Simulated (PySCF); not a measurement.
For zinc-blende AlP, Hartree–Fock (PySCF, GTH pseudopotentials, Gaussian basis) gives:

| Quantity | Result |
|---|---|
| lattice parameter a | 5.516 Å |
| bulk modulus B0 | 94.7 GPa |
| cohesive energy | 2.74 eV/atom |

Q: What does MP2 (PySCF, GTH pseudopotentials, Gaussian basis) give for the same quantities?

A: 
- lattice constant a: 5.414 Å (falls by 1.8 %)
- bulk modulus: 96.4 GPa (1.8 % higher, but each bulk modulus is uncertain by about 3 %, so no change is resolved)
- cohesive energy: 4.60 eV/atom (rises by 1.86 eV/atom)

For comparison: lattice constant a 5.451 Å (measured, static lattice: zero-point anharmonic expansion removed; as tabulated in Mejia-Rodriguez and Trickey (2018), arXiv:1807.09216); cohesive energy 4.32 eV/atom (measured, static lattice: zero-point vibration energy added, sources range from 4.20 to 4.32; as tabulated in Mejia-Rodriguez and Trickey (2018), arXiv:1807.09216).

Changes are worked out from the printed values.

Unless a cell is named, each level is at its own relaxed cell (Hartree–Fock 20.98, MP2 19.83 Å³/atom).
